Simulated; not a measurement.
# MgS, first-principles data

MgS:
```xyz
2
Lattice="0.0000 2.6149 2.6149 2.6149 0.0000 2.6149 2.6149 2.6149 0.0000" Properties=species:S:1:pos:R:3 pbc="T T T"
Mg     0.0000     0.0000     0.0000
S      2.6149     2.6149     2.6149
```

Space group Fm-3m (No. 225), rock salt; conventional cell a = 5.230 Å, b = 5.230 Å, c = 5.230 Å, α = 90.00°, β = 90.00°, γ = 90.00°.

Method: PBE in a plane-wave PAW code. The cell and atoms are relaxed at this level. Other levels are named where they apply.

### Cell and energy

| Quantity | Result |
|---|---|
| Volume per atom | 17.88 Å³ |
| Density | 2.62 g/cm³ |
| Formation energy from the elements (no fitted shifts) | -1.44 eV/atom |

### Electronic structure

| Quantity | Result |
|---|---|
| Band gap | 2.76 eV (indirect) |
| Valence-band maximum | at Γ |
| Conduction-band minimum | at X (3 equivalent valleys) |
| Smallest direct gap on the standard path | 3.60 eV |
| Electron effective mass | 0.29, 0.29, 0.52 mₑ (principal values) |
| Hole effective mass, band 1 of 3 at the edge | 0.97 along [100], 10.0 along [110], 2.4 along [111] (mₑ) |
| Hole effective mass, band 2 of 3 at the edge | 0.97 along [100], 0.97 along [110], 2.4 along [111] (mₑ) |
| Hole effective mass, band 3 of 3 at the edge | 0.25 along [100], 0.20 along [110], 0.19 along [111] (mₑ) |

### Mechanics

| Property | Result |
|---|---|
| Bulk modulus (Birch–Murnaghan fit) | 73.9 GPa |
| Pressure derivative B′ | 4.1 |

Measured values beside these (the calculation is for a static lattice, so differences also hold thermal and zero-point effects unless the basis says static lattice):

```tsv
quantity	measured	PBE	basis and source
a (Å)	5.188	5.230	static lattice; 0 K; corrected for zero-point motion; as given in Tamar Goldzak, Xiao Wang, Hong-Zhou Ye et al., The Journal of Chemical Physics (2022), arXiv:2208.04865
B₀ (GPa)	81.0	73.9	static lattice; 0 K; corrected for zero-point motion; as given in Tamar Goldzak, Xiao Wang, Hong-Zhou Ye et al., The Journal of Chemical Physics (2022), arXiv:2208.04865
ΔH_f (eV/atom)	-1.79	-1.44	room temperature; 298 K; as given in Yubo Zhang, Daniil A. Kitchaev, Julia Yang et al., npj Computational Materials (2018), doi:10.1038/s41524-018-0065-z
```

The cell was relaxed with PBE under the symmetry of its start. The references are the lowest solids computed at this level, not always the standard phases.

Potentials: the earlier of the program's two PAW sets.
